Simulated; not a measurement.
According to PBE (plane waves, PAW), MgTe in the zinc blende structure (F-43m) relaxes to a = 6.509 Å. Mg has 4 nearest neighbours from 2.82 Å (tetrahedral); Te has 4 nearest neighbours from 2.82 Å (tetrahedral). Against the elements it lies at -0.88 eV/atom, with no fitted shifts.

It is gapped at this level: 2.33 eV (direct). The valence maximum lies at Γ and the conduction minimum at Γ.

Measured, for comparison: gap (eV) 3.67 [0 K or low temperature; 2 K; as given in arXiv:1206.3780] against 2.33 (no spin–orbit coupling). The calculation is for a static lattice.

The cell was relaxed with PBE under the symmetry of its start. The references are the lowest solids computed at this level, not always the standard phases. Spin–orbit coupling is left out wherever it is not named.

Potentials: the earlier of the program's two PAW sets.
